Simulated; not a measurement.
# AlHO (singlet): one geometry, many settings at a displaced geometry (v1), part 2 of 2

Gaussian basis; the settings change from run to run. The steps go on from the part before.

## Step 8: BCCD(T) on RHF/def2-mTZVP

Input file in.yaml:

```yaml
crystal:
  periodic: [false, false, false]
  atoms:
    - {symbol: Al, position_ang: [-0.015433, -0.009008, 0.030111]}
    - {symbol: O, position_ang: [-0.016266, -0.025151, -1.574790]}
    - {symbol: H, position_ang: [0.031698, 0.034159, 1.544679]}
basis:
  gaussian: {orbitals: def2-mTZVP}
magnetization: {spin_polarized: false}
correlation: {method: bccd_t, electrons: outside_noble_gas}
accuracy: high
```

Run with:

```console
$ dft run in.yaml --threads 1 --pin off --events-out ev --progress --plain --max-ram 2393MiB
```

The log of the run:

```text
Functional definition: HF
  name "HF"
  cite "Fock, Z. Phys. 61, 126 (1930) doi:10.1007/BF01340294"
  parent pbe
  exchange = exact_x
  correlation = 0
819 factors; integrals over basis functions are off by at most 3.7e-9 eV
mean field evaluation 1: about -8628.8771 eV, gradient 5.5e1 eV
mean field evaluation 2: about -8628.8775 eV, gradient 5.5e1 eV
mean field evaluation 4: about -8635.5015 eV, gradient 4.9e0 eV
mean field evaluation 8: about -8635.5927 eV, gradient 1.1e-3 eV
mean field evaluation 16: about -8635.4990 eV, gradient 4.9e0 eV
mean field -8635.59265292 eV, -317.3521765799 hartree, gradient 2.9e-8 eV, S^2 0.000000; 0 other end points of the search recorded, 0 dependent functions left out
6 core orbitals not correlated: weight in the atoms' cores, before any rotation towards them, 1.000 or more for the frozen orbitals, at most 0.000 for the correlated occupied ones
reference -8635.59265292 eV, -317.3521765799 hartree; 5, 5 occupied and 38, 38 virtual orbitals, 819 factors
second order -7.55808543 eV of doubles, -0.00000000 eV of singles
cycle   1  -6.87300351 eV  change    6.9e-1 eV  update   1.5e-1
cycle   2  -7.29450592 eV  change   -4.2e-1 eV  update   1.0e-1
cycle   3  -7.42567598 eV  change   -1.3e-1 eV  update   3.3e-2
cycle   4  -7.41673144 eV  change    8.9e-3 eV  update   1.5e-2
cycle   5  -7.40876094 eV  change    8.0e-3 eV  update   2.5e-3
cycle   6  -7.40905711 eV  change   -3.0e-4 eV  update   1.2e-3
cycle   7  -7.40882601 eV  change    2.3e-4 eV  update   4.1e-4
cycle   8  -7.40852298 eV  change    3.0e-4 eV  update   1.8e-4
cycle   9  -7.40854958 eV  change   -2.7e-5 eV  update   8.7e-5
cycle  10  -7.40860199 eV  change   -5.2e-5 eV  update   2.9e-5
cycle  11  -7.40858570 eV  change    1.6e-5 eV  update   1.3e-5
cycle  12  -7.40859350 eV  change   -7.8e-6 eV  update   5.5e-6
cycle  13  -7.40860133 eV  change   -7.8e-6 eV  update   1.7e-6
cycle  14  -7.40859945 eV  change    1.9e-6 eV  update   7.0e-7
cycle  15  -7.40860038 eV  change   -9.3e-7 eV  update   3.7e-7
cycle  16  -7.40860072 eV  change   -3.4e-7 eV  update   1.7e-7
cycle  17  -7.40860050 eV  change    2.2e-7 eV  update   8.9e-8
cycle  18  -7.40860035 eV  change    1.6e-7 eV  update   4.9e-8
cycle  19  -7.40860034 eV  change    5.2e-9 eV  update   1.1e-7
cycle  20  -7.40860030 eV  change    4.4e-8 eV  update   5.1e-8
cycle  21  -7.40860031 eV  change   -8.9e-9 eV  update   1.5e-8
cycle  22  -7.40860032 eV  change   -9.1e-9 eV  update   6.0e-9
cycle  23  -7.40860032 eV  change   -5.4e-9 eV  update   2.6e-9
cycle  24  -7.40860032 eV  change  -1.6e-10 eV  update   1.2e-9
perturbative correction -0.44868899 eV, -0.0164890161 hartree
Total energy: -8643.44994223 eV, -317.6409266361 hartree
```

Run time: 1 s. Hardware: 1 thread of Arm Neoverse V2, shared host.

From the report: correlation -7.8573 eV; largest double amplitude 0.05.

## Step 9: CCSDT(Q)/B on RHF/STO-3G

in.yaml, as its differences from that of step 8:

```diff
@@ -7,5 +7,6 @@
 basis:
-  gaussian: {orbitals: def2-mTZVP}
+  gaussian: {orbitals: STO-3G}
 magnetization: {spin_polarized: false}
-correlation: {method: bccd_t, electrons: outside_noble_gas}
-accuracy: high
+correlation: {method: ccsdt_q_b, electrons: valence, diis_vectors: 12}
+scf: {lower_state_search: off}
+output: {forces: true}
```

The command is unchanged.

The log of the run:

```text
Functional definition: HF
  name "HF"
  cite "Fock, Z. Phys. 61, 126 (1930) doi:10.1007/BF01340294"
  parent pbe
  exchange = exact_x
  correlation = 0
these checks for a lower state are left out or cut short: starts, cluster_reference, orbital_swaps, neighbouring_geometries, increment
241 factors; integrals over basis functions are off by at most 3.7e-8 eV
mean field evaluation 1: about -8519.1186 eV, gradient 3.8e1 eV
mean field evaluation 2: about -8519.1224 eV, gradient 3.8e1 eV
mean field evaluation 4: about -8526.2154 eV, gradient 4.5e0 eV
mean field evaluation 8: about -8526.3136 eV, gradient 9.4e-4 eV
mean field -8526.31069630 eV, -313.3361387481 hartree, gradient 1.8e-6 eV, S^2 0.000000; 0 other end points of the search recorded, 0 dependent functions left out
6 core orbitals not correlated: weight in the atoms' cores, before any rotation towards them, 1.000 or more for the frozen orbitals, at most 0.000 for the correlated occupied ones
reference -8526.31069630 eV, -313.3361387481 hartree; 5, 5 occupied and 4, 4 virtual orbitals, 241 factors
second order -3.30601679 eV of doubles, -0.00000000 eV of singles
cycle   1  -2.68380254 eV  change    6.2e-1 eV  update   2.6e-1
cycle   2  -3.61724587 eV  change   -9.3e-1 eV  update   2.6e-1
cycle   3  -3.98910896 eV  change   -3.7e-1 eV  update   5.0e-2
cycle   4  -4.00458404 eV  change   -1.5e-2 eV  update   1.8e-2
cycle   5  -3.97522535 eV  change    2.9e-2 eV  update   9.8e-3
cycle   6  -3.98564419 eV  change   -1.0e-2 eV  update   3.5e-3
cycle   7  -3.99536127 eV  change   -9.7e-3 eV  update   1.9e-3
cycle   8  -3.99222526 eV  change    3.1e-3 eV  update   9.0e-4
cycle   9  -3.99116495 eV  change    1.1e-3 eV  update   2.6e-4
cycle  10  -3.99196325 eV  change   -8.0e-4 eV  update   2.0e-4
cycle  11  -3.99223716 eV  change   -2.7e-4 eV  update   4.4e-5
cycle  12  -3.99219955 eV  change    3.8e-5 eV  update   2.6e-5
cycle  13  -3.99213719 eV  change    6.2e-5 eV  update   1.0e-5
cycle  14  -3.99215240 eV  change   -1.5e-5 eV  update   4.3e-6
cycle  15  -3.99214663 eV  change    5.8e-6 eV  update   2.4e-6
cycle  16  -3.99214666 eV  change   -2.9e-8 eV  update   1.1e-6
perturbative correction 0.12000499 eV, 0.0044101019 hartree
the calculation of the forces begins
mean field evaluation 16: about -8526.3107 eV, gradient 1.8e-6 eV
Total energy: -8530.18283797 eV, -313.4784373298 hartree
Atom 0 at    -0.015433    -0.009008     0.030111 Å, force     0.021339     0.002428    -1.070547 eV/Å
Atom 1 at    -0.016266    -0.025151    -1.574790 Å, force    -0.006328     0.008994     1.314207 eV/Å
Atom 2 at     0.031698     0.034159     1.544679 Å, force    -0.015011    -0.011422    -0.243660 eV/Å
Dipole moment:    -0.005691     0.000327     0.385561 e Å
Checks for a lower state left out: starts, cluster_reference, orbital_swaps, neighbouring_geometries, increment
```

Run time: 2.9 s. Hardware: 1 thread of Arm Neoverse V2, shared host.

From the report: correlation -3.8721 eV; T1 0.048; largest double amplitude 0.12.

## Step 10: BCCD(T) on RHF/cc-pVDZ

in.yaml, as its differences from that of step 9:

```diff
@@ -7,6 +7,6 @@
 basis:
-  gaussian: {orbitals: STO-3G}
+  gaussian: {orbitals: cc-pVDZ}
 magnetization: {spin_polarized: false}
-correlation: {method: ccsdt_q_b, electrons: valence, diis_vectors: 12}
-scf: {lower_state_search: off}
+correlation: {method: bccd_t, electrons: outside_noble_gas}
+accuracy: high
 output: {forces: true}
```

Launched as before.

The log of the run:

```text
Functional definition: HF
  name "HF"
  cite "Fock, Z. Phys. 61, 126 (1930) doi:10.1007/BF01340294"
  parent pbe
  exchange = exact_x
  correlation = 0
700 factors; integrals over basis functions are off by at most 3.4e-9 eV
mean field evaluation 1: about -8628.0636 eV, gradient 5.2e1 eV
mean field evaluation 2: about -8628.0691 eV, gradient 5.2e1 eV
mean field evaluation 4: about -8634.4954 eV, gradient 4.0e0 eV
mean field evaluation 8: about -8634.5693 eV, gradient 1.1e-3 eV
mean field evaluation 16: about -8634.4880 eV, gradient 4.0e0 eV
mean field -8634.56926964 eV, -317.3145679380 hartree, gradient 3.0e-8 eV, S^2 0.000000; 0 other end points of the search recorded, 0 dependent functions left out
6 core orbitals not correlated: weight in the atoms' cores, before any rotation towards them, 1.000 or more for the frozen orbitals, at most 0.000 for the correlated occupied ones
reference -8634.56926964 eV, -317.3145679380 hartree; 5, 5 occupied and 26, 26 virtual orbitals, 700 factors
second order -7.30255943 eV of doubles, -0.00000000 eV of singles
cycle   1  -6.70566526 eV  change    6.0e-1 eV  update   1.7e-1
cycle   2  -7.16376420 eV  change   -4.6e-1 eV  update   1.1e-1
cycle   3  -7.29096802 eV  change   -1.3e-1 eV  update   3.8e-2
cycle   4  -7.28052237 eV  change    1.0e-2 eV  update   1.7e-2
cycle   5  -7.27361450 eV  change    6.9e-3 eV  update   2.7e-3
cycle   6  -7.27420336 eV  change   -5.9e-4 eV  update   1.2e-3
cycle   7  -7.27468967 eV  change   -4.9e-4 eV  update   4.3e-4
cycle   8  -7.27428733 eV  change    4.0e-4 eV  update   2.0e-4
cycle   9  -7.27424281 eV  change    4.5e-5 eV  update   7.7e-5
cycle  10  -7.27429624 eV  change   -5.3e-5 eV  update   3.4e-5
cycle  11  -7.27427462 eV  change    2.2e-5 eV  update   1.1e-5
cycle  12  -7.27428743 eV  change   -1.3e-5 eV  update   4.0e-6
cycle  13  -7.27429370 eV  change   -6.3e-6 eV  update   1.4e-6
cycle  14  -7.27429220 eV  change    1.5e-6 eV  update   6.7e-7
cycle  15  -7.27429343 eV  change   -1.2e-6 eV  update   4.3e-7
cycle  16  -7.27429360 eV  change   -1.7e-7 eV  update   1.7e-7
cycle  17  -7.27429346 eV  change    1.4e-7 eV  update   9.1e-8
cycle  18  -7.27429343 eV  change    3.3e-8 eV  update   3.7e-8
cycle  19  -7.27429316 eV  change    2.7e-7 eV  update   1.1e-7
cycle  20  -7.27429318 eV  change   -2.4e-8 eV  update   5.1e-8
cycle  21  -7.27429317 eV  change    1.6e-8 eV  update   2.2e-8
cycle  22  -7.27429315 eV  change    1.9e-8 eV  update   1.0e-8
cycle  23  -7.27429315 eV  change   -2.8e-9 eV  update   4.9e-9
cycle  24  -7.27429315 eV  change   6.0e-10 eV  update   3.0e-9
cycle  25  -7.27429315 eV  change    1.1e-9 eV  update   1.1e-9
cycle  26  -7.27429315 eV  change  -2.5e-10 eV  update  3.6e-10
perturbative correction -0.39140847 eV, -0.0143839961 hartree
the calculation of the forces begins
Total energy: -8642.23497127 eV, -317.5962772767 hartree
Atom 0 at    -0.015433    -0.009008     0.030111 Å, force     0.025386     0.023345     0.825427 eV/Å
Atom 1 at    -0.016266    -0.025151    -1.574790 Å, force    -0.026482    -0.032838    -1.731787 eV/Å
Atom 2 at     0.031698     0.034159     1.544679 Å, force     0.001096     0.009494     0.906361 eV/Å
Dipole moment:    -0.007822     0.003469     0.839702 e Å
```

It took 1.5 s on 1 thread of Arm Neoverse V2, shared host.

From the report: correlation -7.6657 eV; largest double amplitude 0.05.

## Step 11: The runs in one table

```tsv
level	correlated	functions	energy (eV)	time
CCSDT on RHF/cc-pVDZ	outside noble gas	37	-8642.2519	1.4 s
CASSCF(10,7)/cc-pVDZ		37	-8636.4720	0.63 s
HF/def2-TZVP		74	-8635.8654	0.21 s
HF/cc-pVDZ		37	-8634.5691	0.36 s
CCSD on RHF/def2-SVP	outside noble gas	37	-8638.0604	0.36 s
BCCD(T) on RHF/cc-pVTZ	valence	78	-8645.1866	4.4 s
BCCD(T) on RHF/def2-mTZVP	outside noble gas	49	-8643.4499	1 s
CCSDT(Q)/B on RHF/STO-3G	valence	15	-8530.1828	2.9 s
BCCD(T) on RHF/cc-pVDZ	outside noble gas	37	-8642.2350	1.5 s
```

## Step 12: Summary of results

The summary covers parts 1 to 2.

| quantity | value |
| --- | --- |
| runs | 9 |
| quickest | HF/def2-TZVP, 0.21 s |
| slowest | BCCD(T) on RHF/cc-pVTZ, 4.4 s |

**Reading.** Total energies in different bases, with other cores or another treatment of relativity can't be set against each other. BCCD(T) on RHF/cc-pVTZ took 21 times as long as HF/def2-TZVP; the jobs differ in more than the method.
